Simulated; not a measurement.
# AlH4+ (quintet): correlated methods under varied settings

What do other methods and options give for AlH4+ (quintet) at this geometry, and how long do they take?

The runs use an electronic-structure code, Gaussian basis; the settings change from run to run.

9 further runs of the same task are left out: 3 for a known fault of the program, 1 that didn't finish, 5 set aside as unsound or not needed.

### 1 What is computed

The geometry is a PBE0/def2-TZVP stationary point (not a proven minimum) of the parent state, kept for this charge and spin.

5 atoms, charge 1, spin multiplicity 5.

Atoms are counted from 1 here; the program's logs count them from 0.

Bond lengths: Al1–H2 1.663 Å, Al1–H3 1.663 Å, Al1–H4 1.663 Å, Al1–H5 1.663 Å. Angles: H2–Al1–H3 135.7°, H2–Al1–H4 64.5°, H2–Al1–H5 135.7°, H3–Al1–H4 135.7°, H3–Al1–H5 64.5°, H4–Al1–H5 135.7°.

### 2 BCCD(T)/cc-pVDZ

Input file in.yaml:

```yaml
crystal:
  periodic: [false, false, false]
  atoms:
    - {symbol: Al, position_ang: [0.000000, 0.000000, 0.000000]}
    - {symbol: H, position_ang: [0.621180, 1.410429, 0.625916]}
    - {symbol: H, position_ang: [-0.624953, -1.407416, 0.628935]}
    - {symbol: H, position_ang: [-0.629895, 1.403521, -0.632699]}
    - {symbol: H, position_ang: [0.633669, -1.406534, -0.622152]}
basis:
  gaussian: {orbitals: cc-pVDZ}
total_charge: 1
magnetization: {spin_polarized: true, initial_magnetization: 4}
hamiltonian: {xc: {name: B3LYP}}
correlation: {method: bccd_t, electrons: outside_noble_gas}
```

The run is started by

```sh
$ dft run in.yaml --threads 1 --pin off --events-out ev --progress --plain --max-ram 2393MiB
```

The log of the run, shortened:

```text
Functional definition: B3LYP
  name "B3LYP"
  cite "Stephens, Devlin, Chabalowski & Frisch, J. Phys. Chem. 98, 11623 (1994) doi:10.1021/j100096a001"
  cite "Becke, Phys. Rev. A 38, 3098 (1988) doi:10.1103/PhysRevA.38.3098"
  cite "Lee, Yang & Parr, Phys. Rev. B 37, 785 (1988) doi:10.1103/PhysRevB.37.785"
  cite "Vosko, Wilk & Nusair, Can. J. Phys. 58, 1200 (1980) doi:10.1139/p80-159"
[...]
352 factors; integrals over basis functions are off by at most 1.2e-3 eV
[...]
mean field -6641.91550945 eV, -244.0858929202 hartree, gradient 3.4e-6 eV, S^2 6.003867; 2 other end points of the search recorded, 0 dependent functions left out
5 core orbitals not correlated: weight in the atoms' cores, before any rotation towards them, 1.000 or more for the frozen orbitals, at most 0.000 for the correlated occupied ones
reference -6626.18402133 eV, -243.5077713951 hartree; 5, 1 occupied and 28, 32 virtual orbitals, 352 factors
second order -1.64309622 eV of doubles, -0.11957713 eV of singles
cycle   1  -2.08878997 eV  change   -3.5e-1 eV  update   6.3e-2
[...]
cycle  10  -2.32522810 eV  change    4.6e-6 eV  update   2.5e-6
perturbative correction -0.07440581 eV, -0.0027343632 hartree
WARN: these amplitudes may be one of several solutions (largest doubles amplitude 0.12, level shift 0.25 eV)
Total energy: -6628.58365525 eV, -243.5959563149 hartree
```

It took 1.4 s on 1 thread of Arm Neoverse V2, shared host.

From the report: ⟨S²⟩ of the determinant 6.004 (pure quintet: 6.00); correlation -2.3996 eV; largest double amplitude 0.12. The report flags that the cluster equations may have other roots.

### 3 CISD/def2-SVP

Changes to in.yaml since step 2:

```diff
@@ -9,6 +9,6 @@
 basis:
-  gaussian: {orbitals: cc-pVDZ}
+  gaussian: {orbitals: def2-SVP}
 total_charge: 1
-magnetization: {spin_polarized: true, initial_magnetization: 4}
-hamiltonian: {xc: {name: B3LYP}}
-correlation: {method: bccd_t, electrons: outside_noble_gas}
+magnetization: {spin_polarized: false, initial_magnetization: 4}
+correlation: {active_space: {ras: {orbitals: [1, 4, 28], electrons: 6, max_holes: 2, max_particles: 2}, fixed_orbitals: true}}
+output: {forces: true}
```

Same command.

The log of the run, shortened:

```text
Functional definition: HF
  name "HF"
  cite "Fock, Z. Phys. 61, 126 (1930) doi:10.1007/BF01340294"
  parent pbe
[...]
366 factors; integrals over basis functions are off by at most 2.1e-3 eV
[...]
mean field -6624.07784147 eV, -243.4303707130 hartree, gradient 1.5e-6 eV, S^2 6.000000; 9 other end points of the search recorded, 0 dependent functions left out
reference -6624.07784147 eV, -243.4303707130 hartree; 10, 6 occupied and 28, 32 virtual orbitals, 366 factors
state -6626.35972900 eV, -243.5142285330 hartree
[...]
Total energy: -6626.35972900 eV, -243.5142285330 hartree
Atom 0 at     0.000000     0.000000     0.000000 Å, force    -0.000000     0.000001    -0.000000 eV/Å
Atom 1 at     0.621180     1.410429     0.625916 Å, force     0.886036     2.492818     0.893131 eV/Å
Atom 2 at    -0.624953    -1.407416     0.628935 Å, force    -0.891428    -2.488513     0.899747 eV/Å
Atom 3 at    -0.629895     1.403521    -0.632699 Å, force    -0.901447     2.482947    -0.905125 eV/Å
Atom 4 at     0.633669    -1.406534    -0.622152 Å, force     0.906838    -2.487252    -0.887753 eV/Å
Dipole moment:     0.000000    -0.000000     0.000000 e Å
```

It took 1.7 s on 1 thread of Arm Neoverse V2, shared host.

From the report: 6,087 determinants.

### 4 CASCI(4,8)/6-31G

Changes to in.yaml since step 3:

```diff
@@ -9,6 +9,5 @@
 basis:
-  gaussian: {orbitals: def2-SVP}
+  gaussian: {orbitals: 6-31G}
 total_charge: 1
 magnetization: {spin_polarized: false, initial_magnetization: 4}
-correlation: {active_space: {ras: {orbitals: [1, 4, 28], electrons: 6, max_holes: 2, max_particles: 2}, fixed_orbitals: true}}
-output: {forces: true}
+correlation: {active_space: {window: {electrons: 4, orbitals: 8}, fixed_orbitals: true, states: [{multiplicity: 5, weights: [1, 1]}]}}
```

Same command.

The log of the run:

```text
Functional definition: HF
  name "HF"
  cite "Fock, Z. Phys. 61, 126 (1930) doi:10.1007/BF01340294"
  parent pbe
  exchange = exact_x
  correlation = 0
471 factors; integrals over basis functions are off by at most 5.4e-8 eV
mean field evaluation 1: about -6623.4532 eV, gradient 8.1e0 eV
mean field evaluation 2: about -6623.4642 eV, gradient 8.1e0 eV
mean field evaluation 4: about -6624.4463 eV, gradient 8.3e-1 eV
mean field evaluation 8: about -6624.4616 eV, gradient 6.6e-4 eV
mean field evaluation 16: about -6624.2770 eV, gradient 1.6e0 eV
mean field -6624.46162606 eV, -243.4444745364 hartree, gradient 2.8e-6 eV, S^2 6.000000; 4 other end points of the search recorded, 0 dependent functions left out
reference -6624.46162606 eV, -243.4444745364 hartree; 10, 6 occupied and 11, 15 virtual orbitals, 471 factors
state -6624.46517123 eV, -243.4446048189 hartree
state -6622.00896306 eV, -243.3543408336 hartree
Total energy: -6623.23706714 eV, -243.3994728262 hartree
```

Wall time 0.15 s (1 thread of Arm Neoverse V2, shared host).

From the report: 24 determinants; active occupations (of the averaged states) 1.00, 1.00, 1.00, 0.50, 0.50, 0.00, 0.00, 0.00.

### 5 NEVPT4(SD)(6,6)/STO-3G

Changes to in.yaml since step 4:

```diff
@@ -9,5 +9,6 @@
 basis:
-  gaussian: {orbitals: 6-31G}
+  gaussian: {orbitals: STO-3G}
 total_charge: 1
 magnetization: {spin_polarized: false, initial_magnetization: 4}
-correlation: {active_space: {window: {electrons: 4, orbitals: 8}, fixed_orbitals: true, states: [{multiplicity: 5, weights: [1, 1]}]}}
+correlation: {method: fic_nevpt4_sd, electrons: all, active_space: {window: {electrons: 6, orbitals: 6}, states: [{multiplicity: 5, weights: [0.5, 1]}, {multiplicity: 7, weights: [1]}]}}
+scf: {lower_state_search: off}
```

Launched as before.

The log of the run, shortened:

```text
Functional definition: HF
  name "HF"
  cite "Fock, Z. Phys. 61, 126 (1930) doi:10.1007/BF01340294"
  parent pbe
[...]
204 factors; integrals over basis functions are off by at most 2.9e-8 eV
[...]
mean field -6546.70816094 eV, -240.5870873964 hartree, gradient 3.1e-6 eV, S^2 6.000000; 0 other end points of the search recorded, 0 dependent functions left out
reference -6546.70816094 eV, -240.5870873964 hartree; 10, 6 occupied and 3, 7 virtual orbitals, 204 factors
state -6547.39374636 eV, -240.6122821960 hartree
state -6545.09461737 eV, -240.5277907638 hartree
state -6547.39374636 eV, -240.6122821960 hartree; corrected -6548.30941974 eV, -240.6459325718 hartree
state -6545.09461737 eV, -240.5277907638 hartree; corrected -6545.52593541 eV, -240.5436414095 hartree
state -6536.96440946 eV, -240.2290111340 hartree
state -6536.96440946 eV, -240.2290111340 hartree; corrected -6537.14833442 eV, -240.2357702517 hartree
Total energy: -6542.73159188 eV, -240.4409511788 hartree
Checks for a lower state left out: stability, starts, cluster_reference, orbital_swaps, neighbouring_geometries, increment
```

Run time: 0.75 s. Hardware: 1 thread of Arm Neoverse V2, shared host.

From the report: 12 determinants; active occupations (of the averaged states) 1.50, 1.06, 1.00, 1.00, 0.76, 0.68.

### 6 CASCI(4,5)/cc-pVDZ

Changes to in.yaml since step 5:

```diff
@@ -9,6 +9,6 @@
 basis:
-  gaussian: {orbitals: STO-3G}
+  gaussian: {orbitals: cc-pVDZ}
 total_charge: 1
 magnetization: {spin_polarized: false, initial_magnetization: 4}
-correlation: {method: fic_nevpt4_sd, electrons: all, active_space: {window: {electrons: 6, orbitals: 6}, states: [{multiplicity: 5, weights: [0.5, 1]}, {multiplicity: 7, weights: [1]}]}}
+correlation: {active_space: {window: {electrons: 4, orbitals: 5}, fixed_orbitals: true, states: [{multiplicity: 5, weights: [1, 0.5, 1]}], root: 1}}
 scf: {lower_state_search: off}
```

Same command.

The log of the run, shortened:

```text
Functional definition: HF
  name "HF"
  cite "Fock, Z. Phys. 61, 126 (1930) doi:10.1007/BF01340294"
  parent pbe
[...]
727 factors; integrals over basis functions are off by at most 2.0e-7 eV
[...]
mean field -6626.26957712 eV, -243.5109155124 hartree, gradient 2.0e-6 eV, S^2 6.000000; 0 other end points of the search recorded, 0 dependent functions left out
reference -6626.26957712 eV, -243.5109155124 hartree; 10, 6 occupied and 28, 32 virtual orbitals, 727 factors
state -6626.26957712 eV, -243.5109155124 hartree
state -6624.09022947 eV, -243.4308259632 hartree
state -6616.85306205 eV, -243.1648649662 hartree
WARN: the results are in doubt because the space or a class takes a part of the degenerate orbitals at -3.1544 eV
Total energy: -6624.09022947 eV, -243.4308259632 hartree
In doubt: the space or a class takes a part of the degenerate orbitals at -3.1544 eV
Checks for a lower state left out: stability, starts, cluster_reference, orbital_swaps, neighbouring_geometries, increment
```

Run time: 0.21 s. Hardware: 1 thread of Arm Neoverse V2, shared host.

From the report: 2 determinants; active occupations (of the averaged states) 1.00, 1.00, 0.80, 0.60, 0.60. Mind the lines of doubt at the end of the log.

### 7 BCCD on UHF/6-31G*

Input file in.yaml:

```yaml
crystal:
  periodic: [false, false, false]
  atoms:
    - {symbol: Al, position_ang: [0.000000, 0.000000, 0.000000]}
    - {symbol: H, position_ang: [0.621180, 1.410429, 0.625916]}
    - {symbol: H, position_ang: [-0.624953, -1.407416, 0.628935]}
    - {symbol: H, position_ang: [-0.629895, 1.403521, -0.632699]}
    - {symbol: H, position_ang: [0.633669, -1.406534, -0.622152]}
basis:
  gaussian: {orbitals: "6-31G*"}
total_charge: 1
magnetization: {spin_polarized: true, initial_magnetization: 4}
correlation: {method: bccd, electrons: outside_noble_gas}
```

The command is unchanged.

The log of the run, shortened:

```text
Functional definition: HF
  name "HF"
  cite "Fock, Z. Phys. 61, 126 (1930) doi:10.1007/BF01340294"
  parent pbe
[...]
293 factors; integrals over basis functions are off by at most 5.6e-4 eV
[...]
mean field -6625.70269164 eV, -243.4900828552 hartree, gradient 2.7e-6 eV, S^2 6.050199; 18 other end points of the search recorded, 0 dependent functions left out
determinant -6625.70269164 eV, -243.4900828552 hartree, with singles and doubles -6627.33978691 eV, -243.5502449969 hartree
determinant -6625.61544340 eV, -243.4868765414 hartree, with singles and doubles -6627.41646599 eV, -243.5530629009 hartree
determinant -6624.94332200 eV, -243.4621765356 hartree, with singles and doubles -6626.54742445 eV, -243.5211262133 hartree
determinant -6622.81504373 eV, -243.3839637516 hartree, with singles and doubles -6624.99161859 eV, -243.4639514026 hartree
determinant -6622.79462943 eV, -243.3832135400 hartree, with singles and doubles -6625.03594057 eV, -243.4655802053 hartree
determinant -6625.70269164 eV, -243.4900828552 hartree, with singles and doubles -6627.39989540 eV, -243.5524539430 hartree
determinant -6625.61544340 eV, -243.4868765414 hartree, with singles and doubles -6627.42064885 eV, -243.5532166180 hartree
5 core orbitals not correlated: weight in the atoms' cores, before any rotation towards them, 1.000 or more for the frozen orbitals, at most 0.000 for the correlated occupied ones
reference -6625.61544340 eV, -243.4868765414 hartree; 5, 1 occupied and 17, 21 virtual orbitals, 293 factors
second order -1.11887741 eV of doubles, -0.00000000 eV of singles
cycle   1  -1.80026695 eV  change    4.9e-3 eV  update   5.5e-3
[...]
cycle   8  -1.79260060 eV  change    1.9e-6 eV  update   1.9e-6
Total energy: -6627.40804400 eV, -243.5527533985 hartree
```

Wall time 0.99 s (1 thread of Arm Neoverse V2, shared host).

From the report: ⟨S²⟩ of the determinant 6.007 (pure quintet: 6.00); correlation -1.7926 eV; largest double amplitude 0.14.

### 8 CCSD on ROHF/cc-pVDZ

Changes to in.yaml since step 7:

```diff
@@ -9,5 +9,6 @@
 basis:
-  gaussian: {orbitals: "6-31G*"}
+  gaussian: {orbitals: cc-pVDZ}
 total_charge: 1
-magnetization: {spin_polarized: true, initial_magnetization: 4}
-correlation: {method: bccd, electrons: outside_noble_gas}
+magnetization: {spin_polarized: false, initial_magnetization: 4}
+correlation: {method: ccsd, electrons: outside_noble_gas}
+output: {forces: true}
```

Same command.

The log of the run, shortened:

```text
Functional definition: HF
  name "HF"
  cite "Fock, Z. Phys. 61, 126 (1930) doi:10.1007/BF01340294"
  parent pbe
[...]
352 factors; integrals over basis functions are off by at most 1.2e-3 eV
[...]
mean field -6626.26945375 eV, -243.5109109786 hartree, gradient 2.0e-6 eV, S^2 6.000000; 10 other end points of the search recorded, 0 dependent functions left out
[...]
determinant -6626.26945375 eV, -243.5109109786 hartree, with singles and doubles -6628.56197075 eV, -243.5951594243 hartree
determinant -6626.22236538 eV, -243.5091805129 hartree, with singles and doubles -6628.42463683 eV, -243.5901124959 hartree
determinant -6626.20696488 eV, -243.5086145549 hartree, with singles and doubles -6628.51171338 eV, -243.5933124999 hartree
determinant -6625.45391928 eV, -243.4809406394 hartree, with singles and doubles -6627.72652936 eV, -243.5644575196 hartree
[...]
reference -6626.26945375 eV, -243.5109109786 hartree; 5, 1 occupied and 28, 32 virtual orbitals, 352 factors
second order -1.52346606 eV of doubles, -0.12526110 eV of singles
cycle   1  -2.29354094 eV  change    6.2e-7 eV  update   1.0e-6
[...]
cycle   3  -2.29354176 eV  change   -3.5e-7 eV  update   1.8e-7
[...]
Total energy: -6628.56299552 eV, -243.5951970838 hartree
Atom 0 at     0.000000     0.000000     0.000000 Å, force    -0.000000     0.000001    -0.000000 eV/Å
Atom 1 at     0.621180     1.410429     0.625916 Å, force     0.962720     2.539105     0.970310 eV/Å
Atom 2 at    -0.624953    -1.407416     0.628935 Å, force    -0.968575    -2.534430     0.976685 eV/Å
Atom 3 at    -0.629895     1.403521    -0.632699 Å, force    -0.978415     2.528386    -0.982525 eV/Å
Atom 4 at     0.633669    -1.406534    -0.622152 Å, force     0.984270    -2.533061    -0.964470 eV/Å
Dipole moment:    -0.000000    -0.000000     0.000000 e Å
```

Run time: 2.6 s. Hardware: 1 thread of Arm Neoverse V2, shared host.

From the report: correlation -2.2935 eV; T1 0.033; largest double amplitude 0.12.

### 9 BCCD(T) on ROHF/cc-pVDZ

Changes to in.yaml since step 8:

```diff
@@ -12,3 +12,2 @@
 magnetization: {spin_polarized: false, initial_magnetization: 4}
-correlation: {method: ccsd, electrons: outside_noble_gas}
-output: {forces: true}
+correlation: {method: bccd_t, electrons: valence}
```

Same command.

The log of the run, shortened:

```text
Functional definition: HF
  name "HF"
  cite "Fock, Z. Phys. 61, 126 (1930) doi:10.1007/BF01340294"
  parent pbe
[...]
352 factors; integrals over basis functions are off by at most 1.2e-3 eV
[...]
mean field -6626.26945375 eV, -243.5109109786 hartree, gradient 2.0e-6 eV, S^2 6.000000; 10 other end points of the search recorded, 0 dependent functions left out
[...]
determinant -6626.26945375 eV, -243.5109109786 hartree, with singles and doubles -6628.56197075 eV, -243.5951594243 hartree
determinant -6626.22236538 eV, -243.5091805129 hartree, with singles and doubles -6628.42463683 eV, -243.5901124959 hartree
determinant -6626.20696488 eV, -243.5086145549 hartree, with singles and doubles -6628.51171338 eV, -243.5933124999 hartree
determinant -6625.45391928 eV, -243.4809406394 hartree, with singles and doubles -6627.72652936 eV, -243.5644575196 hartree
determinant -6623.26891485 eV, -243.4006432077 hartree, with singles and doubles -6626.18430991 eV, -243.5077820000 hartree
determinant -6626.26945375 eV, -243.5109109786 hartree, with singles and doubles -6628.56299531 eV, -243.5951970762 hartree
determinant -6626.22236538 eV, -243.5091805129 hartree, with singles and doubles -6628.50469909 eV, -243.5930547297 hartree
determinant -6626.20696488 eV, -243.5086145549 hartree, with singles and doubles -6628.53920893 eV, -243.5943229429 hartree
5 core orbitals not correlated: weight in the atoms' cores, before any rotation towards them, 1.000 or more for the frozen orbitals, at most 0.000 for the correlated occupied ones
reference -6626.26945375 eV, -243.5109109786 hartree; 5, 1 occupied and 28, 32 virtual orbitals, 352 factors
second order -1.52346606 eV of doubles, -0.12526110 eV of singles
cycle   1  -2.28949542 eV  change    4.0e-3 eV  update   5.6e-3
[...]
cycle   9  -2.28215467 eV  change    1.7e-6 eV  update   1.1e-6
perturbative correction -0.07444874 eV, -0.0027359407 hartree
Total energy: -6628.62605716 eV, -243.5975145565 hartree
```

Wall time 2.3 s (1 thread of Arm Neoverse V2, shared host).

From the report: correlation -2.3566 eV; largest double amplitude 0.12.

### 10 CASCI(4,5)/cc-pVDZ

Changes to in.yaml since step 9:

```diff
@@ -12,2 +12,2 @@
 magnetization: {spin_polarized: false, initial_magnetization: 4}
-correlation: {method: bccd_t, electrons: valence}
+correlation: {active_space: {window: {electrons: 4, orbitals: 5}, fixed_orbitals: true, states: [{multiplicity: 5, weights: [0.5, 0.5]}]}}
```

Launched as before.

The log of the run, shortened:

```text
Functional definition: HF
  name "HF"
  cite "Fock, Z. Phys. 61, 126 (1930) doi:10.1007/BF01340294"
  parent pbe
[...]
727 factors; integrals over basis functions are off by at most 2.0e-7 eV
[...]
mean field -6626.26957712 eV, -243.5109155124 hartree, gradient 2.0e-6 eV, S^2 6.000000; 8 other end points of the search recorded, 0 dependent functions left out
reference -6626.26957712 eV, -243.5109155124 hartree; 10, 6 occupied and 28, 32 virtual orbitals, 727 factors
state -6626.26957712 eV, -243.5109155124 hartree
state -6624.09022947 eV, -243.4308259632 hartree
WARN: the results are in doubt because the space or a class takes a part of the degenerate orbitals at -3.1544 eV
Total energy: -6625.17990329 eV, -243.4708707378 hartree
In doubt: the space or a class takes a part of the degenerate orbitals at -3.1544 eV
```

Wall time 0.57 s (1 thread of Arm Neoverse V2, shared host).

From the report: 2 determinants; active occupations (of the averaged states) 1.00, 1.00, 1.00, 0.50, 0.50. The program marks this result as in doubt; its last lines say why.

### 11 All runs side by side

Where basis and cores are those of an earlier FCI/cc-pVDZ run (-6628.6569 eV), and the state is the same kind, the miss against it is given. † marks a result that the program doubts.

| level | correlated | functions | energy (eV) | from FCI (meV) | time |
| --- | --- | --- | --- | --- | --- |
| BCCD(T)/cc-pVDZ (on B3LYP orbitals) † | outside noble gas | 38 | -6628.5837 | 73.2 | 1.4 s |
| CISD/def2-SVP | valence | 38 | -6626.3597 |  | 1.7 s |
| CASCI(4,8)/6-31G (mean of several states) |  | 21 | -6623.2371 |  | 0.15 s |
| NEVPT4(SD)(6,6)/STO-3G (mean of several states) | all | 13 | -6542.7316 |  | 0.75 s |
| CASCI(4,5)/cc-pVDZ (excited root 1 of an average) † |  | 38 | -6624.0902 |  | 0.21 s |
| BCCD on UHF/6-31G* | outside noble gas | 27 | -6627.4080 |  | 0.99 s |
| CCSD on ROHF/cc-pVDZ | outside noble gas | 38 | -6628.5630 | 93.9 | 2.6 s |
| BCCD(T) on ROHF/cc-pVDZ | valence | 38 | -6628.6261 | 30.8 | 2.3 s |
| CASCI(4,5)/cc-pVDZ (mean of several states) † |  | 38 | -6625.1799 |  | 0.57 s |

### 12 Outcome

| quantity | value |
| --- | --- |
| runs | 9 |
| quickest | CASCI(4,8)/6-31G (mean of several states), 0.15 s |
| slowest | CCSD on ROHF/cc-pVDZ, 2.6 s |

Total energies in different bases, with other cores or another treatment of relativity can't be set against each other. CCSD on ROHF/cc-pVDZ took 17 times as long as CASCI(4,8)/6-31G (mean of several states); the jobs differ in more than the method. Among the correlated runs with a miss given, it spans +31 to +94 meV. Cores frozen from Kohn-Sham orbitals shift the total energy.
